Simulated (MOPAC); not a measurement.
MOPAC input (PM7):

```
PM7 FORCE THERMO(298,298) PRECISE LET CHARGE=-1 GEO-OK AUX(PRECISION=9) THREADS=1
C5H7

C     0.02494153 1    0.09289977 1    0.05168572 1
C     0.09900774 1    0.73232681 1    1.28186186 1
C     0.01376229 1   -0.73977213 1    1.31918246 1
C     0.74166556 1   -0.02750135 1   -1.27401884 1
C    -0.77856777 1    0.06171384 1   -1.22861466 1
H     0.16541299 1    1.57865883 1    1.83334156 1
H    -0.90025782 1   -1.23075049 1    1.63059777 1
H     0.88099939 1   -1.33515208 1    1.57778475 1
H     1.20493546 1   -0.96107632 1   -1.54418469 1
H     1.30861816 1    0.81665082 1   -1.63173923 1
H    -1.36303221 1   -0.81035901 1   -1.46746815 1
H    -1.26325233 1    0.96764266 1   -1.55474911 1
```

Output:

```
 *******************************************************************************
 **                                                                           **
 **                              MOPAC v23.2.5                                **
 **                                                                           **
 *******************************************************************************
 ** MOPAC's Digital Object Identifier: https://doi.org/10.5281/zenodo.6511958 **
 **                                                                           **
 ** Please cite the open-source release paper for use of this MOPAC version:  **
 ** J. E. Moussa and J. J. P. Stewart (2026)                                  **
 ** MOPAC: An open-source semiempirical molecular orbital program             **
 ** J. Open Source Softw., 11(119), 8025, https://doi.org/10.21105/joss.08025 **
 *******************************************************************************

                              PM7 CALCULATION RESULTS

 *******************************************************************************
 *  PM7        - The PM7 Hamiltonian to be used
 *  GEO-OK     - OVERRIDE INTERATOMIC DISTANCE AND OTHER SAFETY CHECKS
 *
 *
 *
 *                 CHARGE ON SYSTEM = -1
 *
 *
 *
 *  LET        - OVERRIDE SOME SAFETY CHECKS
 *  PRECISE    - TIGHTER CRITERIA TO BE USED
 *  FORCE      - FORCE CALCULATION SPECIFIED
 *  AUX        - OUTPUT AUXILIARY INFORMATION
 *  THERMO     - THERMODYNAMIC QUANTITIES TO BE CALCULATED
 *******************************************************************************
PM7 FORCE THERMO(298,298) PRECISE LET CHARGE=-1 GEO-OK AUX(PRECISION=9) THREADS=1
 C5H7

   ATOM   CHEMICAL          X               Y               Z
  NUMBER   SYMBOL      (ANGSTROMS)     (ANGSTROMS)     (ANGSTROMS)

     1       C          0.02494153  *   0.09289977  *   0.05168572  *
     2       C          0.09900774  *   0.73232681  *   1.28186186  *
     3       C          0.01376229  *  -0.73977213  *   1.31918246  *
     4       C          0.74166556  *  -0.02750135  *  -1.27401884  *
     5       C         -0.77856777  *   0.06171384  *  -1.22861466  *
     6       H          0.16541299  *   1.57865883  *   1.83334156  *
     7       H         -0.90025782  *  -1.23075049  *   1.63059777  *
     8       H          0.88099939  *  -1.33515208  *   1.57778475  *
     9       H          1.20493546  *  -0.96107632  *  -1.54418469  *
    10       H          1.30861816  *   0.81665082  *  -1.63173923  *
    11       H         -1.36303221  *  -0.81035901  *  -1.46746815  *
    12       H         -1.26325233  *   0.96764266  *  -1.55474911  *

          CARTESIAN COORDINATES

    NO.       ATOM           X           Y           Z

     1         C          0.0249      0.0929      0.0517
     2         C          0.0990      0.7323      1.2819
     3         C          0.0138     -0.7398      1.3192
     4         C          0.7417     -0.0275     -1.2740
     5         C         -0.7786      0.0617     -1.2286
     6         H          0.1654      1.5787      1.8333
[...]
 FREQUENCY          2756.87         C  4 -- H  9         +25.2% ( 51.6%)     98.7%
 TRANSITION DIPOLE   0.6026         C  5 -- H 11         +25.2% ( 51.6%)     98.8%
 TRAVEL (Ang.)       0.3098         C  5 -- H 12         +23.9% ( 50.3%)     98.4%
 REDUCED MASS        0.2549         C  4 -- H 10         +23.9% ( 50.3%)     98.5%
 EFFECTIVE MASS      1.4906
 FORCE CONSTANT      1.1413

 VIBRATION         27   15A'          ATOM PAIR      ENERGY CONTRIBUTION    RADIAL
 FREQUENCY          2772.11         C  3 -- H  8         +49.2% ( 69.0%)     96.5%
 TRANSITION DIPOLE   0.1935         C  3 -- H  7         +49.2% ( 69.0%)     96.7%
 TRAVEL (Ang.)       0.2253         C  2 -- C  3          +0.6% (  7.5%)     84.6%
 REDUCED MASS        0.4794         C  1 -- C  3          +0.6% (  7.4%)     81.2%
 EFFECTIVE MASS      1.2107
 FORCE CONSTANT      2.1704

 VIBRATION         28   16A'          ATOM PAIR      ENERGY CONTRIBUTION    RADIAL
 FREQUENCY          2801.47         C  5 -- H 12         +25.3% ( 49.7%)     97.0%
 TRANSITION DIPOLE   0.5771         C  4 -- H 10         +25.3% ( 49.6%)     96.8%
 TRAVEL (Ang.)       0.3162         C  5 -- H 11         +23.9% ( 48.3%)     96.3%
 REDUCED MASS        0.2408         C  4 -- H  9         +23.9% ( 48.3%)     96.5%
 EFFECTIVE MASS      1.2085
 FORCE CONSTANT      1.1134

 VIBRATION         29   13A"          ATOM PAIR      ENERGY CONTRIBUTION    RADIAL
 FREQUENCY          2810.17         C  4 -- H 10         +25.3% ( 49.4%)     95.8%
 TRANSITION DIPOLE   0.5293         C  5 -- H 12         +25.2% ( 49.4%)     96.0%
 TRAVEL (Ang.)       0.3152         C  4 -- H  9         +24.3% ( 48.5%)     95.5%
 REDUCED MASS        0.2415         C  5 -- H 11         +24.3% ( 48.4%)     95.3%
 EFFECTIVE MASS      1.2246
 FORCE CONSTANT      1.1238

 VIBRATION         30   17A'          ATOM PAIR      ENERGY CONTRIBUTION    RADIAL
 FREQUENCY          2913.78         C  2 -- H  6         +95.7% ( 99.7%)    100.0%
 TRANSITION DIPOLE   0.8451         C  1 -- C  2          +2.0% ( 14.4%)     81.5%
 TRAVEL (Ang.)       0.1585         C  2 -- C  3          +1.9% ( 14.0%)     68.3%
 REDUCED MASS        0.9206         C  3 -- H  8          +0.1% (  3.7%)     96.6%
 EFFECTIVE MASS      1.5496
 FORCE CONSTANT      4.6053

      SYMMETRY NUMBER FOR POINT-GROUP Cs  =  1

          SYSTEM IS A GROUND STATE

 C5H7

          MOLECULE IS NOT LINEAR

          THERE ARE 30 GENUINE VIBRATIONS IN THIS SYSTEM
          THIS THERMODYNAMICS CALCULATION IS LIMITED TO
          MOLECULES WHICH HAVE NO INTERNAL ROTATIONS

                    CALCULATED THERMODYNAMIC PROPERTIES
                                          *
   TEMP. (K)   PARTITION FUNCTION   H.O.F.    ENTHALPY  HEAT CAPACITY ENTROPY
                                   KCAL/MOL   CAL/MOLE    CAL/K/MOL  CAL/K/MOL

 298.00  VIB.     0.2890D+01                  1372.7793    12.9949     6.7153
         ROT.     0.6045D+05                   888.2803     2.9808    24.8590
         INT.     0.1747D+06                  2261.0596    15.9757    31.5743
         TRA.     0.5315D+27                  1480.4672     4.9680    38.5269
         TOT.                       67.839    3741.5268    20.9437    70.1012

   *: NOTE: HEATS OF FORMATION ARE RELATIVE TO THE
            ELEMENTS IN THEIR STANDARD STATE AT 298K
              (=  Standard Enthalpy of Formation).

            Hvib:  Zero-point energy is not included.
                   frequencies of less than zero cm-1 are not included.
            Hrot = (3/2)RT
            Htra = (3/2)RT + pV = (5/2)RT

            Heat capacity is Cp, not Cv

          For more information, see: HTTP://OpenMOPAC.net/Manual/thermochemistry.html

           FORCE CONSTANT IN CARTESIAN COORDINATES (Millidynes/A)

    ATOM   CHEMICAL       X               Y               Z
   NUMBER   SYMBOL  FORCE CONSTANT  FORCE CONSTANT  FORCE CONSTANT

      1       C       13.578707        5.758152        2.898734
      2       C       12.420323        5.828161        1.116155
      3       C        3.500108        9.391128        5.854131
      4       C        4.896443        6.176632        7.628269
      5       C        4.884895        6.185615        7.630833
      6       H        3.703141        1.552094        0.099684
      7       H        0.489248        2.034859        2.966636
      8       H        0.489163        2.052885        2.948695
      9       H        1.876851        2.010184        1.679939
     10       H        0.587984        3.299188        1.694463
     11       H        1.868875        1.998435        1.699664
     12       H        0.588161        3.316852        1.676623

 **********************
 *                    *
 * JOB ENDED NORMALLY *
 *                    *
 **********************

 == MOPAC DONE ==
```

The dipole moment of an ion depends on the origin.
